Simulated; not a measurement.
# CH5B (triplet): one geometry, many settings at distance B1–H4 along a hydrogen transfer = 1.238 Å

Aim: run CH5B (triplet) at one geometry under a spread of methods and options, and see what each costs and gives.

Computed with an electronic-structure code, Gaussian basis. Level: the settings change from run to run.

10 further runs of the same task are left out: 2 for a mislabelled method, 7 that didn't finish, 1 set aside as unsound or not needed.

## (1) The system

The geometry derives from fragments relaxed apart (PBE0/def2-TZVP) and kept rigid, so it is no stationary point. A hydrogen atom is moved between rigid fragments.

7 atoms, charge 0, spin multiplicity 3.

Atoms are counted from 1 here; the program's logs count them from 0.

Bond lengths: B1–H2 1.193 Å, B1–H3 1.193 Å, B1–H4 1.238 Å, H4–C5 1.354 Å, C5–H6 1.079 Å, C5–H7 1.079 Å. Angles: H2–B1–H3 120.0°, H2–B1–H4 120.0°, H3–B1–H4 120.0°, B1–H4–C5 180.0°, H4–C5–H6 112.6°, H4–C5–H7 112.6°, H6–C5–H7 134.8°.

## (2) MP2 on UHF/cc-pVDZ

Contents of in.yaml:

```yaml
crystal:
  periodic: [false, false, false]
  atoms:
    - {symbol: B, position_ang: [-1.336519, 0.000000, 0.000000]}
    - {symbol: H, position_ang: [-1.933253, 1.033571, 0.000000]}
    - {symbol: H, position_ang: [-1.933253, -1.033571, 0.000000]}
    - {symbol: H, position_ang: [-0.098519, 0.000000, 0.000000]}
    - {symbol: C, position_ang: [1.255481, 0.000000, 0.000000]}
    - {symbol: H, position_ang: [1.669949, 0.000000, 0.996161]}
    - {symbol: H, position_ang: [1.669949, 0.000000, -0.996161]}
basis:
  gaussian: {orbitals: cc-pVDZ}
magnetization: {spin_polarized: true, initial_magnetization: 2}
correlation: {method: mp2, electrons: all}
output: {forces: true}
```

The run is started by

```console
dft run in.yaml --threads 1 --pin off --events-out ev --progress --plain --max-ram 2393MiB
```

Log:

```text
Functional definition: HF
  name "HF"
  cite "Fock, Z. Phys. 61, 126 (1930) doi:10.1007/BF01340294"
  parent pbe
  exchange = exact_x
  correlation = 0
477 factors; integrals over basis functions are off by at most 1.4e-3 eV
mean field evaluation 1: about -1774.4641 eV, gradient 1.2e1 eV
mean field evaluation 2: about -1774.4639 eV, gradient 1.2e1 eV
mean field evaluation 4: about -1775.9562 eV, gradient 1.9e0 eV
mean field evaluation 8: about -1776.0103 eV, gradient 1.0e-4 eV
mean field -1776.01023771 eV, -65.2671724127 hartree, gradient 1.7e-6 eV, S^2 2.029255; 0 other end points of the search recorded, 0 dependent functions left out
reference -1776.01023771 eV, -65.2671724127 hartree; 9, 7 occupied and 44, 46 virtual orbitals, 477 factors
second order -5.59951843 eV of doubles, -0.00000000 eV of singles
the calculation of the forces begins
Total energy: -1781.60975613 eV, -65.4729509193 hartree
Atom 0 at    -1.336519     0.000000     0.000000 Å, force    -2.149878    -0.000000     0.000000 eV/Å
Atom 1 at    -1.933253     1.033571     0.000000 Å, force    -0.125852     0.281760    -0.000000 eV/Å
Atom 2 at    -1.933253    -1.033571     0.000000 Å, force    -0.125852    -0.281760    -0.000000 eV/Å
Atom 3 at    -0.098519     0.000000     0.000000 Å, force     0.465818     0.000000    -0.000000 eV/Å
Atom 4 at     1.255481     0.000000     0.000000 Å, force     0.464468    -0.000000    -0.000000 eV/Å
Atom 5 at     1.669949     0.000000     0.996161 Å, force     0.735648    -0.000000     0.207351 eV/Å
Atom 6 at     1.669949     0.000000    -0.996161 Å, force     0.735648     0.000000    -0.207351 eV/Å
Dipole moment:     0.016483    -0.000000     0.000000 e Å
```

Wall time 0.75 s (1 thread of Arm Neoverse V1, shared host).

From the report: ⟨S²⟩ of the determinant 2.029 (pure triplet: 2.00).

## (3) CASCI(4,6)/STO-3G

in.yaml, as its differences from that of step 2:

```diff
@@ -11,5 +11,5 @@
 basis:
-  gaussian: {orbitals: cc-pVDZ}
-magnetization: {spin_polarized: true, initial_magnetization: 2}
-correlation: {method: mp2, electrons: all}
+  gaussian: {orbitals: STO-3G}
+magnetization: {spin_polarized: false, initial_magnetization: 2}
+correlation: {active_space: {window: {electrons: 4, orbitals: 6}, fixed_orbitals: true}}
 output: {forces: true}
```

The command is unchanged.

Log (excerpt; [...] marks lines left out):

```text
Functional definition: HF
  name "HF"
  cite "Fock, Z. Phys. 61, 126 (1930) doi:10.1007/BF01340294"
  parent pbe
[...]
194 factors; integrals over basis functions are off by at most 4.7e-5 eV
[...]
mean field -1753.63189314 eV, -64.4447834187 hartree, gradient 2.8e-6 eV, S^2 2.000000; 3 other end points of the search recorded, 0 dependent functions left out
reference -1753.63189314 eV, -64.4447834187 hartree; 9, 7 occupied and 6, 8 virtual orbitals, 194 factors
state -1753.74989030 eV, -64.4491197341 hartree
[...]
Total energy: -1753.74989030 eV, -64.4491197341 hartree
Atom 0 at    -1.336519     0.000000     0.000000 Å, force    -1.950945    -0.000000     0.000000 eV/Å
Atom 1 at    -1.933253     1.033571     0.000000 Å, force     0.500090    -0.850747    -0.000000 eV/Å
Atom 2 at    -1.933253    -1.033571     0.000000 Å, force     0.500090     0.850747     0.000000 eV/Å
Atom 3 at    -0.098519     0.000000     0.000000 Å, force    -2.189079    -0.000000     0.000000 eV/Å
Atom 4 at     1.255481     0.000000     0.000000 Å, force     1.238211     0.000000    -0.000000 eV/Å
Atom 5 at     1.669949     0.000000     0.996161 Å, force     0.950816     0.000000    -0.406100 eV/Å
Atom 6 at     1.669949     0.000000    -0.996161 Å, force     0.950816    -0.000000     0.406100 eV/Å
Dipole moment:     0.069970    -0.000000     0.000000 e Å
```

Run time: 0.15 s. Hardware: 1 thread of Arm Neoverse V1, shared host.

From the report: 60 determinants; active occupations 1.99, 1.00, 1.00, 0.00, 0.00, 0.00.

## (4) MP2 on UHF/def2-SVP

in.yaml, as its differences from that of step 3:

```diff
@@ -11,5 +11,6 @@
 basis:
-  gaussian: {orbitals: STO-3G}
-magnetization: {spin_polarized: false, initial_magnetization: 2}
-correlation: {active_space: {window: {electrons: 4, orbitals: 6}, fixed_orbitals: true}}
+  gaussian: {orbitals: def2-SVP}
+magnetization: {spin_polarized: true, initial_magnetization: 2}
+hamiltonian: {pseudopotentials: {relativity: none}}
+correlation: {method: mp2, electrons: outside_noble_gas}
 output: {forces: true}
```

Launched as before.

Log (excerpt; [...] marks lines left out):

```text
Functional definition: HF
  name "HF"
  cite "Fock, Z. Phys. 61, 126 (1930) doi:10.1007/BF01340294"
  parent pbe
[...]
553 factors; integrals over basis functions are off by at most 1.4e-3 eV
[...]
mean field -1774.56286937 eV, -65.2139826074 hartree, gradient 2.1e-6 eV, S^2 2.029551; 3 other end points of the search recorded, 0 dependent functions left out
2 core orbitals not correlated: weight in the atoms' cores, before any rotation towards them, 1.000 or more for the frozen orbitals, at most 0.000 for the correlated occupied ones
reference -1774.56286937 eV, -65.2139826074 hartree; 7, 5 occupied and 44, 46 virtual orbitals, 553 factors
second order -5.47259699 eV of doubles, -0.00000000 eV of singles
[...]
Total energy: -1780.03546636 eV, -65.4150968373 hartree
Atom 0 at    -1.336519     0.000000     0.000000 Å, force    -2.163335     0.000000    -0.000000 eV/Å
Atom 1 at    -1.933253     1.033571     0.000000 Å, force    -0.085028     0.228067     0.000000 eV/Å
Atom 2 at    -1.933253    -1.033571     0.000000 Å, force    -0.085028    -0.228067    -0.000000 eV/Å
Atom 3 at    -0.098519     0.000000     0.000000 Å, force     0.363947    -0.000000     0.000000 eV/Å
Atom 4 at     1.255481     0.000000     0.000000 Å, force     0.540499     0.000000    -0.000000 eV/Å
Atom 5 at     1.669949     0.000000     0.996161 Å, force     0.714472     0.000000     0.111539 eV/Å
Atom 6 at     1.669949     0.000000    -0.996161 Å, force     0.714472     0.000000    -0.111539 eV/Å
Dipole moment:     0.009845    -0.000000     0.000000 e Å
```

Run time: 0.99 s. Hardware: 1 thread of Arm Neoverse V1, shared host.

From the report: ⟨S²⟩ of the determinant 2.030 (pure triplet: 2.00).

## (5) BCCD on ROHF/6-31G*

in.yaml, as its differences from that of step 4:

```diff
@@ -11,6 +11,5 @@
 basis:
-  gaussian: {orbitals: def2-SVP}
-magnetization: {spin_polarized: true, initial_magnetization: 2}
-hamiltonian: {pseudopotentials: {relativity: none}}
-correlation: {method: mp2, electrons: outside_noble_gas}
-output: {forces: true}
+  gaussian: {orbitals: "6-31G*"}
+magnetization: {spin_polarized: false, initial_magnetization: 2}
+correlation: {method: bccd, electrons: outside_noble_gas, diis_vectors: 12}
+scf: {lower_state_search: full}
```

Launched as before.

Log (excerpt; [...] marks lines left out):

```text
Functional definition: HF
  name "HF"
  cite "Fock, Z. Phys. 61, 126 (1930) doi:10.1007/BF01340294"
  parent pbe
[...]
441 factors; integrals over basis functions are off by at most 9.3e-4 eV
[...]
mean field -1775.53881513 eV, -65.2498479525 hartree, gradient 6.8e-6 eV, S^2 2.000000; 9 other end points of the search recorded, 0 dependent functions left out
determinant -1775.53881513 eV, -65.2498479525 hartree, with singles and doubles -1781.46336975 eV, -65.4675713191 hartree
determinant -1773.99135105 eV, -65.1929796966 hartree, with singles and doubles -1780.30779157 eV, -65.4251046043 hartree
2 core orbitals not correlated: weight in the atoms' cores, before any rotation towards them, 1.000 or more for the frozen orbitals, at most 0.000 for the correlated occupied ones
reference -1775.53881513 eV, -65.2498479525 hartree; 7, 5 occupied and 31, 33 virtual orbitals, 441 factors
second order -4.77575623 eV of doubles, -0.15684621 eV of singles
cycle   1  -5.92646234 eV  change   -1.9e-3 eV  update   5.2e-3
[...]
cycle   8  -5.92144288 eV  change   -4.2e-6 eV  update   3.2e-6
Total energy: -1781.46025800 eV, -65.4674569645 hartree
```

Run time: 2.1 s. Hardware: 1 thread of Arm Neoverse V1, shared host.

From the report: correlation -5.9214 eV; largest double amplitude 0.04.

## (6) BCCD on UHF/def2-SVP

in.yaml, as its differences from that of step 5:

```diff
@@ -11,5 +11,5 @@
 basis:
-  gaussian: {orbitals: "6-31G*"}
-magnetization: {spin_polarized: false, initial_magnetization: 2}
-correlation: {method: bccd, electrons: outside_noble_gas, diis_vectors: 12}
-scf: {lower_state_search: full}
+  gaussian: {orbitals: def2-SVP}
+magnetization: {spin_polarized: true, initial_magnetization: 2}
+correlation: {method: bccd, electrons: outside_noble_gas}
+scf: {lower_state_search: light}
```

Launched as before.

Log (excerpt; [...] marks lines left out):

```text
Functional definition: HF
  name "HF"
  cite "Fock, Z. Phys. 61, 126 (1930) doi:10.1007/BF01340294"
  parent pbe
[...]
553 factors; integrals over basis functions are off by at most 1.4e-3 eV
[...]
mean field -1774.56286937 eV, -65.2139826074 hartree, gradient 2.1e-6 eV, S^2 2.029551; 3 other end points of the search recorded, 0 dependent functions left out
determinant -1774.56286937 eV, -65.2139826074 hartree, with singles and doubles -1781.18154388 eV, -65.4572144095 hartree
determinant -1773.14253643 eV, -65.1617863347 hartree, with singles and doubles -1780.10970338 eV, -65.4178249975 hartree
2 core orbitals not correlated: weight in the atoms' cores, before any rotation towards them, 1.000 or more for the frozen orbitals, at most 0.000 for the correlated occupied ones
reference -1774.56286937 eV, -65.2139826074 hartree; 7, 5 occupied and 44, 46 virtual orbitals, 553 factors
second order -5.47259699 eV of doubles, -0.00000000 eV of singles
cycle   1  -6.61429673 eV  change    4.4e-3 eV  update   2.6e-3
[...]
cycle   7  -6.61390991 eV  change    1.6e-7 eV  update   5.8e-6
Total energy: -1781.17677928 eV, -65.4570393134 hartree
```

Run time: 3.1 s. Hardware: 1 thread of Arm Neoverse V1, shared host.

From the report: ⟨S²⟩ of the determinant 2.030 (pure triplet: 2.00); correlation -6.6139 eV; largest double amplitude 0.04.

## (7) BCCD(T) on UHF/def2-mTZVP

in.yaml, as its differences from that of step 6:

```diff
@@ -11,5 +11,6 @@
 basis:
-  gaussian: {orbitals: def2-SVP}
+  gaussian: {orbitals: def2-mTZVP}
 magnetization: {spin_polarized: true, initial_magnetization: 2}
-correlation: {method: bccd, electrons: outside_noble_gas}
-scf: {lower_state_search: light}
+correlation: {method: bccd_t, electrons: valence}
+scf: {omitted_lower_state_checks: [cluster_reference]}
+output: {forces: true}
```

Same command.

Log (excerpt; [...] marks lines left out):

```text
Functional definition: HF
  name "HF"
  cite "Fock, Z. Phys. 61, 126 (1930) doi:10.1007/BF01340294"
  parent pbe
[...]
531 factors; integrals over basis functions are off by at most 1.2e-3 eV
[...]
mean field -1776.27413021 eV, -65.2768702833 hartree, gradient 2.1e-6 eV, S^2 2.030808; 0 other end points of the search recorded, 0 dependent functions left out
2 core orbitals not correlated: weight in the atoms' cores, before any rotation towards them, 1.000 or more for the frozen orbitals, at most 0.000 for the correlated occupied ones
reference -1776.27413021 eV, -65.2768702833 hartree; 7, 5 occupied and 44, 46 virtual orbitals, 531 factors
second order -4.80619357 eV of doubles, -0.00000000 eV of singles
cycle   1  -5.51151227 eV  change   -7.1e-1 eV  update   6.2e-2
[...]
cycle  12  -5.80018524 eV  change    9.0e-7 eV  update   7.4e-7
perturbative correction -0.14575344 eV, -0.0053563400 hartree
[...]
Total energy: -1782.22006888 eV, -65.4953794992 hartree
Atom 0 at    -1.336519     0.000000     0.000000 Å, force    -2.290322     0.000000     0.000000 eV/Å
Atom 1 at    -1.933253     1.033571     0.000000 Å, force     0.052302    -0.016634     0.000000 eV/Å
Atom 2 at    -1.933253    -1.033571     0.000000 Å, force     0.052302     0.016634     0.000000 eV/Å
Atom 3 at    -0.098519     0.000000     0.000000 Å, force     0.130227    -0.000000     0.000000 eV/Å
Atom 4 at     1.255481     0.000000     0.000000 Å, force     0.888095     0.000000     0.000000 eV/Å
Atom 5 at     1.669949     0.000000     0.996161 Å, force     0.583698    -0.000000    -0.082422 eV/Å
Atom 6 at     1.669949     0.000000    -0.996161 Å, force     0.583698    -0.000000     0.082422 eV/Å
Dipole moment:    -0.001277     0.000000     0.000000 e Å
Checks for a lower state left out: cluster_reference
```

Wall time 9.5 s (1 thread of Arm Neoverse V1, shared host); peak memory 0.31 GiB.

From the report: ⟨S²⟩ of the determinant 2.031 (pure triplet: 2.00); correlation -5.9459 eV; largest double amplitude 0.04.

## (8) CCSD on UHF/cc-pVDZ

in.yaml, as its differences from that of step 7:

```diff
@@ -11,5 +11,5 @@
 basis:
-  gaussian: {orbitals: def2-mTZVP}
+  gaussian: {orbitals: cc-pVDZ}
 magnetization: {spin_polarized: true, initial_magnetization: 2}
-correlation: {method: bccd_t, electrons: valence}
+correlation: {method: ccsd, electrons: valence}
 scf: {omitted_lower_state_checks: [cluster_reference]}
```

Launched as before.

Log (excerpt; [...] marks lines left out):

```text
Functional definition: HF
  name "HF"
  cite "Fock, Z. Phys. 61, 126 (1930) doi:10.1007/BF01340294"
  parent pbe
[...]
477 factors; integrals over basis functions are off by at most 1.4e-3 eV
[...]
mean field -1776.01023771 eV, -65.2671724127 hartree, gradient 1.7e-6 eV, S^2 2.029255; 0 other end points of the search recorded, 0 dependent functions left out
2 core orbitals not correlated: weight in the atoms' cores, before any rotation towards them, 1.000 or more for the frozen orbitals, at most 0.000 for the correlated occupied ones
reference -1776.01023771 eV, -65.2671724127 hartree; 7, 5 occupied and 44, 46 virtual orbitals, 477 factors
second order -5.48807259 eV of doubles, -0.00000000 eV of singles
cycle   1  -6.36175704 eV  change   -8.7e-1 eV  update   6.1e-2
[...]
cycle  12  -6.68032577 eV  change    3.9e-7 eV  update   5.2e-7
[...]
Total energy: -1782.69056347 eV, -65.5126698565 hartree
Atom 0 at    -1.336519     0.000000     0.000000 Å, force    -2.139551    -0.000000    -0.000000 eV/Å
Atom 1 at    -1.933253     1.033571     0.000000 Å, force    -0.189472     0.374536     0.000000 eV/Å
Atom 2 at    -1.933253    -1.033571     0.000000 Å, force    -0.189472    -0.374536     0.000000 eV/Å
Atom 3 at    -0.098519     0.000000     0.000000 Å, force     0.451018     0.000000     0.000000 eV/Å
Atom 4 at     1.255481     0.000000     0.000000 Å, force     0.512628    -0.000000     0.000000 eV/Å
Atom 5 at     1.669949     0.000000     0.996161 Å, force     0.777424    -0.000000     0.369392 eV/Å
Atom 6 at     1.669949     0.000000    -0.996161 Å, force     0.777424     0.000000    -0.369392 eV/Å
Dipole moment:     0.023989    -0.000000    -0.000000 e Å
Checks for a lower state left out: cluster_reference
```

Run time: 4.8 s. Hardware: 1 thread of Arm Neoverse V1, shared host.

From the report: ⟨S²⟩ of the determinant 2.029 (pure triplet: 2.00); correlation -6.6803 eV; T1 0.012; largest double amplitude 0.04.

## (9) CCSDTQ on ROHF/STO-3G

in.yaml, as its differences from that of step 8:

```diff
@@ -11,6 +11,5 @@
 basis:
-  gaussian: {orbitals: cc-pVDZ}
-magnetization: {spin_polarized: true, initial_magnetization: 2}
-correlation: {method: ccsd, electrons: valence}
-scf: {omitted_lower_state_checks: [cluster_reference]}
-output: {forces: true}
+  gaussian: {orbitals: STO-3G}
+magnetization: {spin_polarized: false, initial_magnetization: 2}
+correlation: {method: ccsdtq, electrons: valence, diis_vectors: 2}
+scf: {lower_state_search: off}
```

The command is unchanged.

Log (excerpt; [...] marks lines left out):

```text
Functional definition: HF
  name "HF"
  cite "Fock, Z. Phys. 61, 126 (1930) doi:10.1007/BF01340294"
  parent pbe
[...]
243 factors; integrals over basis functions are off by at most 3.5e-8 eV
[...]
mean field -1753.63197114 eV, -64.4447862850 hartree, gradient 2.8e-6 eV, S^2 2.000000; 0 other end points of the search recorded, 0 dependent functions left out
2 core orbitals not correlated: weight in the atoms' cores, before any rotation towards them, 1.000 or more for the frozen orbitals, at most 0.000 for the correlated occupied ones
reference -1753.63197114 eV, -64.4447862850 hartree; 7, 5 occupied and 6, 8 virtual orbitals, 243 factors
second order -1.81912030 eV of doubles, -0.13895204 eV of singles
cycle   1  -2.55932726 eV  change   -5.9e-1 eV  update   6.0e-2
[...]
cycle  17  -2.92560320 eV  change   -2.1e-7 eV  update   1.4e-6
Total energy: -1756.55757434 eV, -64.5523002195 hartree
Checks for a lower state left out: stability, starts, cluster_reference, orbital_swaps, neighbouring_geometries, increment
```

Run time: 39 s. Hardware: 1 thread of Arm Neoverse V1, shared host; peak memory 0.56 GiB.

From the report: correlation -2.9256 eV; T1 0.021; largest double amplitude 0.07.

## (10) The runs in one table

Where basis and cores are those of an earlier UCCSDT(Q)/cc-pVDZ run (-1782.8529 eV), and the state is the same kind, the miss against it is given.

```
                    level         correlated  functions  energy (eV)  from UCCSDT(Q) (meV)    time
       MP2 on UHF/cc-pVDZ                all         53   -1781.6098                        0.75 s
        CASCI(4,6)/STO-3G                            15   -1753.7499                        0.15 s
      MP2 on UHF/def2-SVP  outside noble gas         53   -1780.0355                        0.99 s
      BCCD on ROHF/6-31G*  outside noble gas         40   -1781.4603                         2.1 s
     BCCD on UHF/def2-SVP  outside noble gas         53   -1781.1768                         3.1 s
BCCD(T) on UHF/def2-mTZVP            valence         53   -1782.2201                         9.5 s
      CCSD on UHF/cc-pVDZ            valence         53   -1782.6906                 162.3   4.8 s
    CCSDTQ on ROHF/STO-3G            valence         15   -1756.5576                          39 s
```

## (11) Results

| quantity | value |
| --- | --- |
| runs | 8 |
| quickest | CASCI(4,6)/STO-3G, 0.15 s |
| slowest | CCSDTQ on ROHF/STO-3G, 39 s |

**Reading.** Total energies in different bases, with other cores or another treatment of relativity can't be set against each other. CCSDTQ on ROHF/STO-3G took 257 times as long as CASCI(4,6)/STO-3G; the jobs differ in more than the method.
